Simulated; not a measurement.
Band gap of zinc-blende AlN (metastable phase) at the PBEsol cell as the share of exact exchange is varied in the screened HSE06 form (plane-wave PAW, no spin–orbit coupling; the standard share is 25 %).

```csv
exact exchange (%),gap (eV)
10,3.80
20,4.30
35,5.06
50,5.84
```

Where the gap is open it grows by about 0.51 eV for each 10 % of exact exchange.

The reference gap, 5.34 eV (measured, temperature not stated, not corrected to a static lattice; as tabulated in Deguchi et al. (2016), arXiv:1512.06930), is met at about 40 %; that share is tuned to the measurement and also absorbs what the calculation leaves out.
